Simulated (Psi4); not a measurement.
# C4H4O (furan) at BLYP/def2-SVP

Aim: the energy change on altering one bond length of C4H4O (furan) at BLYP/def2-SVP, from 2 runs. 

The calculation is run with Psi4 1.11.

2 further runs of the same task are left out: 2 set aside as unsound or not needed.

**The experiment to reproduce.**

From NIST CCCBDB, for the gas: dipole moment 0.66 D.

How close the calculation comes is told below.

## 1. The molecule

C4H4O has 9 atoms, charge 0, and is taken as a singlet. SMILES: `c1ccoc1`. Geometry: relaxed at PBE0-D4/def2-TZVP.

Bond lengths: C1–C2 1.427 Å, C2–C3 1.353 Å, C3–O4 1.351 Å, C1–C5 1.353 Å, O4–C5 1.351 Å, C1–H6 1.078 Å, C2–H7 1.078 Å, C3–H8 1.077 Å, C5–H9 1.077 Å. Some angles: C1–C2–C3 106.0°, C2–C1–C5 106.0°, C2–C3–O4 110.5°, C3–O4–C5 107.0°, C1–C5–O4 110.5°, C1–C2–H7 127.6°, C3–C2–H7 126.5°, C2–C1–H6 127.6°, C5–C1–H6 126.5°, C2–C3–H8 133.4°.

## 2. Energy and forces at BLYP/def2-SVP

job.inp reads:

```
memory 1.6 GB

molecule {
  0 1
  C      0.53120201     1.84701831    -0.15873699
  C      1.54504008    -0.47016386    -1.09528526
  C     -0.00094486    -2.31453656    -0.23168042
  O     -1.89161585    -1.31789500     1.16482718
  C     -1.54447316     1.21150342     1.19222821
  H      1.25402226     3.72861862    -0.45523502
  H      3.20176297    -0.72244230    -2.25406532
  H     -0.01247219    -4.33994502    -0.43595982
  H     -2.91509152     2.29034806     2.24178210
  units au
  symmetry c1
}

set globals {
  basis                def2-SVP
  puream               true
  e_convergence        1e-09
  d_convergence        1e-08
  scf_type             pk
  dft_radial_points    99
  dft_spherical_points 590
}

e, wfn = gradient("blyp", return_wfn=True)
oeprop(wfn, "LOWDIN_CHARGES", "MULLIKEN_CHARGES", "WIBERG_LOWDIN_INDICES")
print_variables()
```

On the command line:

```bash
$ psi4 -i job.inp -o job.out -n 1
```

job.out:

```text
[...]
  Running in c1 symmetry.
[...]
  Nuclear repulsion =  161.791644032132041
[...]
  Multiplicity = 1
[...]
  Nalpha       = 18
  Nbeta        = 18
[...]
    Number of basis functions: 90
[...]
   @RKS iter   1:  -229.35817455366089    2.51704e-01   9.25472e-03 ADIIS/DIIS
[...]
   @RKS iter  12:  -229.77226980470545   -2.50111e-12   2.06921e-09 DIIS
[...]
  @RKS Final Energy:  -229.77226980470545
   => Energetics <=
    Nuclear Repulsion Energy =            161.7916440321320408
    One-Electron Energy =                -630.8878897178966554
    Two-Electron Energy =                 271.0141635528630104
    DFT Exchange-Correlation Energy =     -31.6901876718038089
    Empirical Dispersion Energy =           0.0000000000000000
    VV10 Nonlocal Energy =                  0.0000000000000000
    Total Energy =                       -229.7722698047054450
[...]
 Multipole Moments:
 ------------------------------------------------------------------------------------
     Multipole            Electronic (a.u.)      Nuclear  (a.u.)        Total (a.u.)
 ------------------------------------------------------------------------------------
 L = 1.  Multiply by 2.5417464519 to convert [e a0] to [Debye]
 Dipole X            :         -1.2738597            1.4060030            0.1321432
 Dipole Y            :         -0.8722173            0.9627536            0.0905364
 Dipole Z            :          0.7791153           -0.8599652           -0.0808499
 Magnitude           :                                                    0.1794307
[...]
  -Total Gradient:
     Atom            X                  Y                   Z
    ------   -----------------  -----------------  -----------------
       1       -0.011159776021    -0.008531730954     0.006807903127
       2       -0.011848651940    -0.007180575777     0.007283876259
       3        0.001775241037     0.015604950749     0.000442604070
       4        0.015881391894     0.010803753059    -0.009687801287
       5        0.011465400571    -0.006480934131    -0.008582750078
       6       -0.004523852384    -0.010868842381     0.001957494882
       7       -0.009735581455     0.001083216288     0.006762426702
       8        0.000036078162     0.012005427867     0.001236049700
       9        0.008106544740    -0.006437254647    -0.006217759824
[...]
  Mulliken Charges: (a.u.)
   Center  Symbol    Alpha    Beta     Spin     Total
       1     C     2.98962  2.98962  0.00000  0.02076
       2     C     2.98965  2.98965  0.00000  0.02070
       3     C     2.94183  2.94183  0.00000  0.11633
       4     O     4.07309  4.07309  0.00000 -0.14618
       5     C     2.94183  2.94183  0.00000  0.11634
       6     H     0.51952  0.51952  0.00000 -0.03904
       7     H     0.51952  0.51952  0.00000 -0.03903
       8     H     0.51247  0.51247  0.00000 -0.02493
       9     H     0.51247  0.51247  0.00000 -0.02494
   Total alpha = 18.00000, Total beta = 18.00000, Total charge =  0.00000
[...]
```

Run time: 23 s. Hardware: 1 thread of Intel Xeon Platinum 8488C (Sapphire Rapids), shared host; peak memory 0.93 GiB.

## 3. The distorted shape: a single-point energy at BLYP/def2-SVP

c4h4o.xyz reads:

```xyz
9
C4H4O
C      0.643772     0.691933    -0.361717
C      1.180272    -0.534267    -0.857317
C      0.362172    -1.510267    -0.400317
O     -0.638328    -0.982867     0.338683
C     -0.454628     0.355633     0.353183
H      1.026272     1.687633    -0.518617
H      2.056972    -0.667767    -1.470517
H      0.356072    -2.582067    -0.508417
H     -1.542600     1.212000     1.186300
```

job.py reads:

```python
import psi4

psi4.set_memory('1600 MB')
psi4.set_num_threads(1)
psi4.set_output_file('psi4.out', False)

with open('c4h4o.xyz') as f:
    atoms = ''.join(f.readlines()[2:])
geom = psi4.geometry('0 1\n' + atoms + 'symmetry c1\nno_reorient\nno_com')

options = {'basis': 'def2-SVP', 'reference': 'rks', 'puream': True, 'e_convergence': 1e-09, 'd_convergence': 1e-08, 'scf_type': 'pk', 'dft_radial_points': 99, 'dft_spherical_points': 590}
psi4.set_options(options)

e, wfn = psi4.energy('blyp', return_wfn=True)
psi4.oeprop(wfn, 'MAYER_INDICES', 'LOWDIN_CHARGES', 'MULLIKEN_CHARGES')
print(f'total energy {e:.8f} hartree = {e * 27.211386:.5f} eV')
```

On the command line:

```bash
$ python job.py
```

psi4.out:

```text
[...]
  Running in c1 symmetry.
[...]
  Nuclear repulsion =  159.854791440483240
[...]
  Multiplicity = 1
[...]
  Nalpha       = 18
  Nbeta        = 18
[...]
    Number of basis functions: 90
[...]
   @RKS iter   1:  -229.20551302108439    2.84311e-01   9.89081e-03 DIIS/ADIIS
[...]
   @RKS iter  13:  -229.69914708598606   -1.40972e-11   6.40162e-09 DIIS
[...]
    Orbital Energies [Eh]
    ---------------------
    Doubly Occupied:
       1A    -18.850773     2A     -9.995910     3A     -9.968270
       4A     -9.923663     5A     -9.922429     6A     -1.012137
       7A     -0.714071     8A     -0.659258     9A     -0.536101
      10A     -0.487594    11A     -0.468405    12A     -0.400173
      13A     -0.374716    14A     -0.354800    15A     -0.334787
      16A     -0.300035    17A     -0.243998    18A     -0.199522
[...]
  @RKS Final Energy:  -229.69914708598606
   => Energetics <=
    Nuclear Repulsion Energy =            159.8547914404832397
    One-Electron Energy =                -626.9203759022191207
    Two-Electron Energy =                 268.9245918552579724
    DFT Exchange-Correlation Energy =     -31.5581544795081790
    Empirical Dispersion Energy =           0.0000000000000000
    VV10 Nonlocal Energy =                  0.0000000000000000
    Total Energy =                       -229.6991470859860556
[...]
 Multipole Moments:
 ------------------------------------------------------------------------------------
     Multipole            Electronic (a.u.)      Nuclear  (a.u.)        Total (a.u.)
 ------------------------------------------------------------------------------------
 L = 1.  Multiply by 2.5417464519 to convert [e a0] to [Debye]
 Dipole X            :        -13.3620038           13.5675155            0.2055117
 Dipole Y            :         26.8480270          -26.8245584            0.0234686
 Dipole Z            :         11.5760535          -11.7140249           -0.1379714
 Magnitude           :                                                    0.2486402
[...]
  Mulliken Charges: (a.u.)
   Center  Symbol    Alpha    Beta     Spin     Total
       1     C     3.00759  3.00759  0.00000 -0.01518
       2     C     2.98812  2.98812  0.00000  0.02376
       3     C     2.94489  2.94489  0.00000  0.11022
       4     O     4.06790  4.06790  0.00000 -0.13581
       5     C     2.97429  2.97429  0.00000  0.05141
       6     H     0.51611  0.51611  0.00000 -0.03221
       7     H     0.51722  0.51722  0.00000 -0.03444
       8     H     0.50993  0.50993  0.00000 -0.01986
       9     H     0.47395  0.47395  0.00000  0.05209
   Total alpha = 18.00000, Total beta = 18.00000, Total charge = -0.00000
[...]
```

On the terminal:

```text
total energy -229.69914709 hartree = -6250.43216 eV
```

Wall time 19 s (1 thread of Intel Xeon Platinum 8488C (Sapphire Rapids), shared host); peak memory 0.91 GiB.

## 4. Results

At BLYP/def2-SVP:

| quantity | value |
| --- | --- |
| first shape: total energy | -229.77227 Eh |
| first shape: dipole moment | 0.46 D |
| first shape: HOMO energy | -5.34 eV |
| first shape: LUMO energy | -0.30 eV |
| first shape: HOMO–LUMO gap | 5.05 eV |
| first shape: largest force on an atom | 1.106 eV/Å |
| distorted shape: total energy | -229.69915 Eh |
| distorted shape: dipole moment | 0.63 D |
| distorted shape: HOMO energy | -5.43 eV |
| distorted shape: LUMO energy | -1.45 eV |
| distorted shape: HOMO–LUMO gap | 3.97 eV |
| energy change with the C5–H9 bond stretched from 1.077 to 1.616 Å | 1.990 eV |

In words: One bond (distorted shape) is far stretched, which a spin-restricted single reference describes badly; a broken-symmetry solution may lie lower. With the C5–H9 bond stretched from 1.077 to 1.616 Å the energy rises by 1.99 eV (46 kcal/mol). The first shape isn't relaxed at this level, so the change isn't measured from a minimum. The largest force (first shape) is 1.11 eV/Å: the shape isn't a stationary point for this species at this level. Experiment gives 0.66 D for the dipole moment (NIST CCCBDB), so the computed value is 0.20 D (31 %) too low.
